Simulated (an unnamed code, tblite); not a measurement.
# The cluster Te₂W+: which spin state is lowest

Aim: set other spin states of the cluster Te₂W+ against its doublet, on many levels of theory.

Computed with the unnamed code, Gaussian basis. Level: as each input shows.

Levels to be run: quartet, relaxed (GFN1-xTB, GFN2-xTB, PBE0-D4/def2-TZVP, PBE-D4/def2-TZVP, r2SCAN-D4/def2-TZVP, CAM-B3LYP-D4/def2-TZVP, LDA/def2-TZVP, B3LYP-D4/def2-TZVP, HF/def2-TZVP, ωB97X-V/def2-TZVP, PBE+5HF/def2-TZVP, PBE+10HF/def2-TZVP, PBE+15HF/def2-TZVP, PBE+35HF/def2-TZVP, PBE+50HF/def2-TZVP, CCSD(T)/def2-SVP, MP2/def2-TZVP, RPA/def2-TZVP); the doublet's energies come from earlier runs.

1 further run of the same task is left out (set aside as unsound or not needed).

### Step 1. The geometry

The doublet was relaxed beforehand with r2SCAN-D4/def2-TZVP. At that level it is the lowest of the isomers that a small search found.

3 atoms, charge 1, spin multiplicity 2.

Atoms are counted from 1 here; the program's logs count them from 0.

Bond lengths: W1–Te2 2.446 Å, W1–Te3 2.446 Å. Angles: Te2–W1–Te3 107.4°.

Geometry (Å):

```xyz
3
Te2W
W    -0.69807    0.61040   -0.26879
Te   -0.32329   -0.25840    1.98675
Te    1.02137   -0.35200   -1.71795
```

Te, W take a core potential in the def2 sets. No spin-orbit coupling is included. The ion is computed in the gas phase, without counter-ions or solvent.

### Step 2. Relaxing the quartet

Input file in.yaml:

```yaml
crystal:
  periodic: [false, false, false]
  atoms:
    - {symbol: W, position_ang: [-0.698067, 0.610397, -0.268788]}
    - {symbol: Te, position_ang: [-0.323289, -0.258403, 1.986752]}
    - {symbol: Te, position_ang: [1.021366, -0.351995, -1.717954]}
basis:
  gaussian: {orbitals: def2-TZVP}
total_charge: 1
magnetization: {spin_polarized: true, initial_magnetization: 3}
hamiltonian: {xc: r2scan, dispersion: d4}
scf: {lower_state_search: "off"}
output: {orbitals: {seedname: orbitals}}
relax: {f_tol: 0.02, max_steps: 100}
```

The run is started by

```sh
> dft run in.yaml --threads 4 --pin off --events-out ev --progress --plain --max-ram 3916MiB
```

Output (excerpt; [...] marks lines left out):

```text
Functional definition: r2SCAN
  name "r2SCAN"
  cite "Furness, Kaplan, Ning, Perdew & Sun, J. Phys. Chem. Lett. 11, 8208 (2020) doi:10.1021/acs.jpclett.0c02405"
  cite "Furness, Kaplan, Ning, Perdew & Sun, J. Phys. Chem. Lett. 11, 9248 (2020) doi:10.1021/acs.jpclett.0c03077"
  parent r2scan
[...]
1096 factors; their error is unknown
[...]
mean field -16411.47351960 eV, -603.1105277490 hartree, gradient 6.4e-6 eV, S^2 3.801875; 0 other end points of the search recorded, 0 dependent functions left out
[...]
reference -16411.47353599 eV, -603.1105283512 hartree; 32, 29 occupied and 108, 111 virtual orbitals, 1096 factors
relax step   1: F+E_penalty+E_count = -16411.49700550 eV  Δ(F+E_penalty+E_count) = +0.000e0 eV  max|allowed force component| = 6.087e-1 eV/Å  Δτ_max = 0.0000 Å  (27 SCF iters, accepted)
[...]
relax step   4: F+E_penalty+E_count = -16411.55436759 eV  Δ(F+E_penalty+E_count) = -2.524e-3 eV  max|allowed force component| = 3.293e-2 eV/Å  Δτ_max = 0.0210 Å  (34 SCF iters, accepted)
[...]
relax step   5: F+E_penalty+E_count = -16411.55454904 eV  Δ(F+E_penalty+E_count) = -1.815e-4 eV  max|allowed force component| = 3.673e-4 eV/Å  Δτ_max = 0.0078 Å  (29 SCF iters, accepted)
Total energy: -16411.55456534 eV, -603.1135061252 hartree
Atom 0 at    -0.777432     0.679795    -0.299348 Å, force     0.000356    -0.000312     0.000137 eV/Å
Atom 1 at    -0.246797    -0.295664     1.900617 Å, force    -0.000287     0.000163     0.000230 eV/Å
Atom 2 at     1.024239    -0.384132    -1.601259 Å, force    -0.000070     0.000148    -0.000367 eV/Å
Dipole moment:    -0.236675     0.206950    -0.091131 e Å
Checks for a lower state left out: stability, starts, cluster_reference, orbital_swaps, neighbouring_geometries, increment
```

Wall time 22 s (4 threads of Arm Neoverse V1, shared host).

Relaxation path: (the energy doesn't fall at every step)

```tsv
step	energy from step 1 (eV)	largest force component (eV/Å)
1	0.0000	0.6087
2	0.0138	1.0672
3	-0.0548	0.1416
4	-0.0574	0.0329
5	-0.0575	0.0004
```

Close pairs (by a distance rule), those that changed most:

```tsv
bond	before (Å)	after (Å)	change (Å)
W1–Te2	2.446	2.464	+0.018
W1–Te3	2.446	2.464	+0.018
```

### Step 3. Quartet, first pass, PBE0-D4/def2-SVP

start.molden holds the orbitals of an earlier run on this state, given as this run's starting guess.

Input file in.yaml:

```yaml
crystal:
  periodic: [false, false, false]
  atoms:
    - {symbol: W, position_ang: [-0.777432, 0.679795, -0.299348]}
    - {symbol: Te, position_ang: [-0.246797, -0.295664, 1.900617]}
    - {symbol: Te, position_ang: [1.024239, -0.384132, -1.601259]}
basis:
  gaussian: {orbitals: def2-SVP, initial_orbitals: start.molden}
total_charge: 1
magnetization: {spin_polarized: true, initial_magnetization: 3}
hamiltonian: {xc: pbe0, dispersion: d4}
output: {orbitals: {seedname: orbitals}}
```

The command is unchanged.

Output (excerpt; [...] marks lines left out):

```text
Functional definition: PBE0
  name "PBE0"
  cite "Adamo & Barone, J. Chem. Phys. 110, 6158 (1999) doi:10.1063/1.478522"
  cite "Perdew, Burke & Ernzerhof, Phys. Rev. Lett. 77, 3865 (1996) doi:10.1103/PhysRevLett.77.3865"
  parent pbe
[...]
983 factors; integrals over basis functions are off by at most 2.7e-4 eV
[...]
mean field -16403.93359724 eV, -602.8334407131 hartree, gradient 3.2e-6 eV, S^2 3.804175; 5 other end points of the search recorded, 0 dependent functions left out
reference -16403.93362357 eV, -602.8334416808 hartree; 32, 29 occupied and 52, 55 virtual orbitals, 983 factors
Total energy: -16404.05489637 eV, -602.8378983739 hartree
```

Run time: 6 s. Hardware: 4 threads of Arm Neoverse V1, shared host.

HOMO -10.82 eV, LUMO -9.59 eV (over both spins); ⟨S²⟩ 3.804 (pure: 3.75).

### Step 4. Quartet, GFN1-xTB

Tight binding, by tblite at 300 K electronic temperature and without a spin-polarisation term:

```python
tblite.interface.Calculator('GFN1-xTB', numbers, positions, charge=1, uhf=3).singlepoint()
```

Energy -251.2849 eV.

### Step 5. Quartet, GFN2-xTB

Tight binding, by tblite at 300 K electronic temperature and without a spin-polarisation term:

```python
tblite.interface.Calculator('GFN2-xTB', numbers, positions, charge=1, uhf=3).singlepoint()
```

Energy -220.0289 eV.

### Step 6. Quartet, PBE0-D4/def2-TZVP

in.yaml: that of step 3 with these lines changed.

```diff
@@ -7,3 +7,3 @@
 basis:
-  gaussian: {orbitals: def2-SVP, initial_orbitals: start.molden}
+  gaussian: {orbitals: def2-TZVP, initial_orbitals: start.molden}
 total_charge: 1
@@ -11,2 +11,3 @@
 hamiltonian: {xc: pbe0, dispersion: d4}
+scf: {omitted_lower_state_checks: [starts]}
 output: {orbitals: {seedname: orbitals}}
```

Same command.

Output:

```text
Functional definition: PBE0
  name "PBE0"
  cite "Adamo & Barone, J. Chem. Phys. 110, 6158 (1999) doi:10.1063/1.478522"
  cite "Perdew, Burke & Ernzerhof, Phys. Rev. Lett. 77, 3865 (1996) doi:10.1103/PhysRevLett.77.3865"
  parent pbe
  parameter a = 0.25
  parameter kappa = 0.804
  parameter beta = 0.06672455060314922
  exchange = (1 - a)*pbe_x(kappa = kappa, mu = beta*pi^2/3) + a*exact_x
  correlation = pbe_c(beta = beta)
these checks for a lower state are left out or cut short: starts
1276 factors; their error is unknown
mean field evaluation 1: about -16404.0476 eV, gradient 2.8e1 eV
mean field evaluation 2: about -16404.6029 eV, gradient 8.8e-1 eV
mean field evaluation 4: about -16404.9235 eV, gradient 5.0e-1 eV
mean field evaluation 8: about -16404.9240 eV, gradient 3.9e-5 eV
mean field -16404.92401231 eV, -602.8698377956 hartree, gradient 8.5e-6 eV, S^2 3.814728; 0 other end points of the search recorded, 0 dependent functions left out
reference -16404.92403995 eV, -602.8698388112 hartree; 32, 29 occupied and 108, 111 virtual orbitals, 1276 factors
Total energy: -16405.04531275 eV, -602.8742955043 hartree
Checks for a lower state left out: starts
```

It took 9.5 s on 4 threads of Arm Neoverse V1, shared host; peak memory 0.71 GiB.

Report: HOMO -10.82 eV, LUMO -9.49 eV (over both spins); ⟨S²⟩ 3.815 (pure: 3.75).

### Step 7. Quartet, PBE-D4/def2-TZVP

in.yaml: that of step 6 with these lines changed.

```diff
@@ -10,3 +10,3 @@
 magnetization: {spin_polarized: true, initial_magnetization: 3}
-hamiltonian: {xc: pbe0, dispersion: d4}
+hamiltonian: {xc: pbe, dispersion: d4}
 scf: {omitted_lower_state_checks: [starts]}
```

Launched as before.

Output:

```text
Functional definition: PBE
  name "PBE"
  cite "Perdew, Burke & Ernzerhof, Phys. Rev. Lett. 77, 3865 (1996) doi:10.1103/PhysRevLett.77.3865"
  parent pbe
  parameter kappa = 0.804
  parameter beta = 0.06672455060314922
  exchange = pbe_x(kappa = kappa, mu = beta*pi^2/3)
  correlation = pbe_c(beta = beta)
these checks for a lower state are left out or cut short: starts
1096 factors; their error is unknown
mean field evaluation 1: about -16405.9429 eV, gradient 5.2e0 eV
mean field evaluation 2: about -16406.0578 eV, gradient 1.8e-1 eV
mean field evaluation 4: about -16405.8037 eV, gradient 5.2e-1 eV
mean field evaluation 8: about -16405.8039 eV, gradient 1.5e-5 eV
mean field evaluation 16: about -16405.8039 eV, gradient 3.0e-6 eV
mean field -16405.80387269 eV, -602.9021720681 hartree, gradient 3.0e-6 eV, S^2 3.784664; 0 other end points of the search recorded, 0 dependent functions left out
reference -16405.80390958 eV, -602.9021734237 hartree; 32, 29 occupied and 108, 111 virtual orbitals, 1096 factors
Total energy: -16405.94458666 eV, -602.9073432111 hartree
Checks for a lower state left out: starts
```

Wall time 4.2 s (4 threads of Arm Neoverse V1, shared host).

HOMO -9.67 eV, LUMO -10.23 eV (over both spins; with the spin held, an empty level of the minority spin lies below the top filled one); ⟨S²⟩ 3.785 (pure: 3.75).

### Step 8. Quartet, r2SCAN-D4/def2-TZVP

in.yaml: that of step 7 with these lines changed.

```diff
@@ -10,3 +10,3 @@
 magnetization: {spin_polarized: true, initial_magnetization: 3}
-hamiltonian: {xc: pbe, dispersion: d4}
+hamiltonian: {xc: r2scan, dispersion: d4}
 scf: {omitted_lower_state_checks: [starts]}
```

The command is unchanged.

Output:

```text
Functional definition: r2SCAN
  name "r2SCAN"
  cite "Furness, Kaplan, Ning, Perdew & Sun, J. Phys. Chem. Lett. 11, 8208 (2020) doi:10.1021/acs.jpclett.0c02405"
  cite "Furness, Kaplan, Ning, Perdew & Sun, J. Phys. Chem. Lett. 11, 9248 (2020) doi:10.1021/acs.jpclett.0c03077"
  parent r2scan
  parameter k0 = 0.174
  parameter k1 = 0.065
  parameter a1 = 4.9479
  exchange = r2scan_x(k0 = k0, k1 = k1, a1 = a1)
  correlation = r2scan_c
these checks for a lower state are left out or cut short: starts
1096 factors; their error is unknown
mean field evaluation 1: about -16411.7248 eV, gradient 4.3e0 eV
mean field evaluation 2: about -16411.7839 eV, gradient 1.0e-1 eV
mean field evaluation 4: about -16411.5308 eV, gradient 2.9e-3 eV
mean field evaluation 8: about -16411.5308 eV, gradient 3.8e-5 eV
mean field -16411.53084780 eV, -603.1126345216 hartree, gradient 3.1e-6 eV, S^2 3.810293; 0 other end points of the search recorded, 0 dependent functions left out
reference -16411.53086410 eV, -603.1126351207 hartree; 32, 29 occupied and 108, 111 virtual orbitals, 1096 factors
Total energy: -16411.55456534 eV, -603.1135061252 hartree
Checks for a lower state left out: starts
```

Run time: 15 s. Hardware: 4 threads of Arm Neoverse V1, shared host.

Report: HOMO -10.08 eV, LUMO -10.08 eV (over both spins; with the spin held, an empty level of the minority spin lies below the top filled one); ⟨S²⟩ 3.810 (pure: 3.75).

### Step 9. Quartet, CAM-B3LYP-D4/def2-TZVP

in.yaml: that of step 8 with these lines changed.

```diff
@@ -10,3 +10,3 @@
 magnetization: {spin_polarized: true, initial_magnetization: 3}
-hamiltonian: {xc: r2scan, dispersion: d4}
+hamiltonian: {xc: {name: CAM-B3LYP}, dispersion: d4}
 scf: {omitted_lower_state_checks: [starts]}
```

Same command.

Output (excerpt; [...] marks lines left out):

```text
Functional definition: CAM-B3LYP
  name "CAM-B3LYP"
  cite "Yanai, Tew & Handy, Chem. Phys. Lett. 393, 51 (2004) doi:10.1016/j.cplett.2004.06.011"
  cite "Iikura, Tsuneda, Yanai & Hirao, J. Chem. Phys. 115, 3540 (2001) doi:10.1063/1.1383587"
  cite "Becke, Phys. Rev. A 38, 3098 (1988) doi:10.1103/PhysRevA.38.3098"
  cite "Lee, Yang & Parr, Phys. Rev. B 37, 785 (1988) doi:10.1103/PhysRevB.37.785"
  cite "Vosko, Wilk & Nusair, Can. J. Phys. 58, 1200 (1980) doi:10.1139/p80-159"
[...]
  # Exact exchange under (alpha + beta erf(omega r))/r, Becke's under what is left of 1/r.
[...]
1212 factors; their error is unknown
243 factors; integrals over basis functions are off by at most 1.6e-4 eV
[...]
mean field -16402.33752023 eV, -602.7747859646 hartree, gradient 3.1e-6 eV, S^2 3.814945; 0 other end points of the search recorded, 0 dependent functions left out
reference -16402.33762267 eV, -602.7747897294 hartree; 32, 29 occupied and 108, 111 virtual orbitals, 1212 factors
Total energy: -16402.47059649 eV, -602.7796764271 hartree
Checks for a lower state left out: starts
```

It took 11 s on 4 threads of Arm Neoverse V1, shared host; peak memory 0.75 GiB.

From the report: HOMO -12.00 eV, LUMO -8.51 eV (over both spins); ⟨S²⟩ 3.815 (pure: 3.75).

### Step 10. Quartet, LDA/def2-TZVP

in.yaml: that of step 9 with these lines changed.

```diff
@@ -10,3 +10,3 @@
 magnetization: {spin_polarized: true, initial_magnetization: 3}
-hamiltonian: {xc: {name: CAM-B3LYP}, dispersion: d4}
+hamiltonian: {xc: lda}
 scf: {omitted_lower_state_checks: [starts]}
```

Launched as before.

Output:

```text
Functional definition: SPW92
  name "SPW92"
  cite "Dirac, Proc. Camb. Phil. Soc. 26, 376 (1930) doi:10.1017/S0305004100016108"
  cite "Slater, Phys. Rev. 81, 385 (1951) doi:10.1103/PhysRev.81.385"
  cite "Perdew & Wang, Phys. Rev. B 45, 13244 (1992) doi:10.1103/PhysRevB.45.13244"
  exchange = slater_x
  correlation = pw_c
these checks for a lower state are left out or cut short: starts
1096 factors; their error is unknown
mean field evaluation 1: about -16380.7210 eV, gradient 8.6e0 eV
mean field evaluation 2: about -16381.0179 eV, gradient 3.5e-1 eV
mean field evaluation 4: about -16380.7693 eV, gradient 5.2e-1 eV
mean field evaluation 8: about -16380.7694 eV, gradient 1.6e-5 eV
mean field evaluation 16: about -16380.7694 eV, gradient 5.1e-6 eV
mean field -16380.76943661 eV, -601.9821735111 hartree, gradient 5.1e-6 eV, S^2 3.778658; 0 other end points of the search recorded, 0 dependent functions left out
reference -16380.76946971 eV, -601.9821747276 hartree; 32, 29 occupied and 108, 111 virtual orbitals, 1096 factors
Total energy: -16380.76946971 eV, -601.9821747276 hartree
Checks for a lower state left out: starts
```

Run time: 1.6 s. Hardware: 4 threads of Arm Neoverse V1, shared host.

Report: HOMO -9.73 eV, LUMO -10.58 eV (over both spins; with the spin held, an empty level of the minority spin lies below the top filled one); ⟨S²⟩ 3.779 (pure: 3.75).

### Step 11. Quartet, B3LYP-D4/def2-TZVP

in.yaml: that of step 10 with these lines changed.

```diff
@@ -10,3 +10,3 @@
 magnetization: {spin_polarized: true, initial_magnetization: 3}
-hamiltonian: {xc: lda}
+hamiltonian: {xc: {name: B3LYP}, dispersion: d4}
 scf: {omitted_lower_state_checks: [starts]}
```

Same command.

Output (excerpt; [...] marks lines left out):

```text
Functional definition: B3LYP
  name "B3LYP"
  cite "Stephens, Devlin, Chabalowski & Frisch, J. Phys. Chem. 98, 11623 (1994) doi:10.1021/j100096a001"
  cite "Becke, Phys. Rev. A 38, 3098 (1988) doi:10.1103/PhysRevA.38.3098"
  cite "Lee, Yang & Parr, Phys. Rev. B 37, 785 (1988) doi:10.1103/PhysRevB.37.785"
  cite "Vosko, Wilk & Nusair, Can. J. Phys. 58, 1200 (1980) doi:10.1139/p80-159"
[...]
1239 factors; their error is unknown
[...]
mean field -16409.98227903 eV, -603.0557256690 hartree, gradient 8.2e-6 eV, S^2 3.782649; 0 other end points of the search recorded, 0 dependent functions left out
reference -16409.98249045 eV, -603.0557334384 hartree; 32, 29 occupied and 108, 111 virtual orbitals, 1239 factors
Total energy: -16410.21938195 eV, -603.0644390405 hartree
Checks for a lower state left out: starts
```

Wall time 8.5 s (4 threads of Arm Neoverse V1, shared host); peak memory 0.7 GiB.

From the report: HOMO -10.57 eV, LUMO -9.71 eV (over both spins); ⟨S²⟩ 3.783 (pure: 3.75).

### Step 12. Quartet, HF/def2-TZVP

in.yaml: that of step 11 with these lines changed.

```diff
@@ -10,3 +10,3 @@
 magnetization: {spin_polarized: true, initial_magnetization: 3}
-hamiltonian: {xc: {name: B3LYP}, dispersion: d4}
+hamiltonian: {xc: hf}
 scf: {omitted_lower_state_checks: [starts]}
```

The command is unchanged.

Output:

```text
Functional definition: HF
  name "HF"
  cite "Fock, Z. Phys. 61, 126 (1930) doi:10.1007/BF01340294"
  parent pbe
  exchange = exact_x
  correlation = 0
these checks for a lower state are left out or cut short: starts
1332 factors; integrals over basis functions are off by at most 5.0e-4 eV
mean field evaluation 1: about -16329.6841 eV, gradient 1.3e1 eV
mean field evaluation 2: about -16330.6906 eV, gradient 1.2e0 eV
mean field evaluation 4: about -16330.8057 eV, gradient 4.3e-1 eV
mean field evaluation 8: about -16330.8101 eV, gradient 5.2e-3 eV
mean field evaluation 16: about -16330.8229 eV, gradient 4.6e-1 eV
mean field evaluation 32: about -16331.4591 eV, gradient 2.7e-1 eV
mean field evaluation 64: about -16331.2890 eV, gradient 3.1e-1 eV
mean field evaluation 96: about -16331.5016 eV, gradient 4.7e-2 eV
mean field -16331.50157926 eV, -600.1716131484 hartree, gradient 4.6e-6 eV, S^2 5.273398; 2 other end points of the search recorded, 0 dependent functions left out
reference -16331.50157926 eV, -600.1716131484 hartree; 32, 29 occupied and 108, 111 virtual orbitals, 1332 factors
Total energy: -16331.50157926 eV, -600.1716131484 hartree
Checks for a lower state left out: starts
```

It took 17 s on 4 threads of Arm Neoverse V1, shared host.

HOMO -12.79 eV, LUMO -5.44 eV (over both spins); ⟨S²⟩ 5.273 (pure: 3.75); the next solution that the search met lies 0.691 eV higher. Doubts: spin contamination.

### Step 13. Quartet, ωB97X-V/def2-TZVP

in.yaml: that of step 12 with these lines changed.

```diff
@@ -10,3 +10,3 @@
 magnetization: {spin_polarized: true, initial_magnetization: 3}
-hamiltonian: {xc: hf}
+hamiltonian: {xc: {name: wB97X-V}}
 scf: {omitted_lower_state_checks: [starts]}
```

Launched as before.

Output (excerpt; [...] marks lines left out):

```text
Functional definition: wB97X-V
  name "wB97X-V"
  cite "Mardirossian & Head-Gordon, Phys. Chem. Chem. Phys. 16, 9904 (2014) doi:10.1039/C3CP54374A"
  cite "Becke, J. Chem. Phys. 107, 8554 (1997) doi:10.1063/1.475007"
  cite "Vydrov & Van Voorhis, J. Chem. Phys. 133, 244103 (2010) doi:10.1063/1.3521275"
[...]
      + integral(e_c_pw_opposite_spin*poly(b97_u_opposite, cos0, cos1)) + vv10(b, c)
[...]
1202 factors; their error is unknown
235 factors; integrals over basis functions are off by at most 5.5e-5 eV
[...]
mean field -16401.79581708 eV, -602.7548787412 hartree, gradient 6.0e-6 eV, S^2 3.834039; 0 other end points of the search recorded, 0 dependent functions left out
reference -16401.79581645 eV, -602.7548787181 hartree; 32, 29 occupied and 108, 111 virtual orbitals, 1202 factors
Total energy: -16401.79581645 eV, -602.7548787181 hartree
Checks for a lower state left out: starts
```

Wall time 37 s (4 threads of Arm Neoverse V1, shared host); peak memory 0.91 GiB.

From the report: HOMO -12.91 eV, LUMO -7.59 eV (over both spins); ⟨S²⟩ 3.834 (pure: 3.75).

### Step 14. Quartet, PBE+5HF/def2-TZVP

in.yaml: that of step 13 with these lines changed.

```diff
@@ -10,3 +10,3 @@
 magnetization: {spin_polarized: true, initial_magnetization: 3}
-hamiltonian: {xc: {name: wB97X-V}}
+hamiltonian: {xc: {text: "exchange = 0.95*pbe_x + 0.05*exact_x\ncorrelation = pbe_c"}}
 scf: {omitted_lower_state_checks: [starts]}
```

Launched as before.

Output:

```text
Functional definition: unnamed
  exchange = 0.95*pbe_x + 0.05*exact_x
  correlation = pbe_c
these checks for a lower state are left out or cut short: starts
1096 factors; their error is unknown
mean field evaluation 1: about -16405.6771 eV, gradient 4.1e0 eV
mean field evaluation 2: about -16405.7500 eV, gradient 1.4e-1 eV
mean field evaluation 4: about -16405.6093 eV, gradient 2.8e-3 eV
mean field evaluation 8: about -16405.6093 eV, gradient 3.4e-5 eV
mean field -16405.60926541 eV, -602.8950203824 hartree, gradient 7.8e-6 eV, S^2 3.788309; 0 other end points of the search recorded, 0 dependent functions left out
reference -16405.60930044 eV, -602.8950216698 hartree; 32, 29 occupied and 108, 111 virtual orbitals, 1096 factors
Total energy: -16405.60930044 eV, -602.8950216698 hartree
Checks for a lower state left out: starts
```

Run time: 5 s. Hardware: 4 threads of Arm Neoverse V1, shared host.

HOMO -9.91 eV, LUMO -10.09 eV (over both spins; with the spin held, an empty level of the minority spin lies below the top filled one); ⟨S²⟩ 3.788 (pure: 3.75).

### Step 15. Quartet, PBE+10HF/def2-TZVP

in.yaml: that of step 14 with these lines changed.

```diff
@@ -10,3 +10,3 @@
 magnetization: {spin_polarized: true, initial_magnetization: 3}
-hamiltonian: {xc: {text: "exchange = 0.95*pbe_x + 0.05*exact_x\ncorrelation = pbe_c"}}
+hamiltonian: {xc: {text: "exchange = 0.90*pbe_x + 0.10*exact_x\ncorrelation = pbe_c"}}
 scf: {omitted_lower_state_checks: [starts]}
```

The command is unchanged.

Output:

```text
Functional definition: unnamed
  exchange = 0.90*pbe_x + 0.10*exact_x
  correlation = pbe_c
these checks for a lower state are left out or cut short: starts
1102 factors; their error is unknown
mean field evaluation 1: about -16405.4113 eV, gradient 3.1e0 eV
mean field evaluation 2: about -16405.4518 eV, gradient 7.1e-2 eV
mean field evaluation 4: about -16405.4238 eV, gradient 1.4e-3 eV
mean field evaluation 8: about -16405.4238 eV, gradient 4.6e-5 eV
mean field -16405.42380492 eV, -602.8882048352 hartree, gradient 4.0e-6 eV, S^2 3.793005; 0 other end points of the search recorded, 0 dependent functions left out
reference -16405.42383810 eV, -602.8882060544 hartree; 32, 29 occupied and 108, 111 virtual orbitals, 1102 factors
Total energy: -16405.42383810 eV, -602.8882060544 hartree
Checks for a lower state left out: starts
```

Run time: 5.5 s. Hardware: 4 threads of Arm Neoverse V1, shared host.

From the report: HOMO -10.15 eV, LUMO -9.94 eV (over both spins); ⟨S²⟩ 3.793 (pure: 3.75).

(Continued in part 2 of 2.)
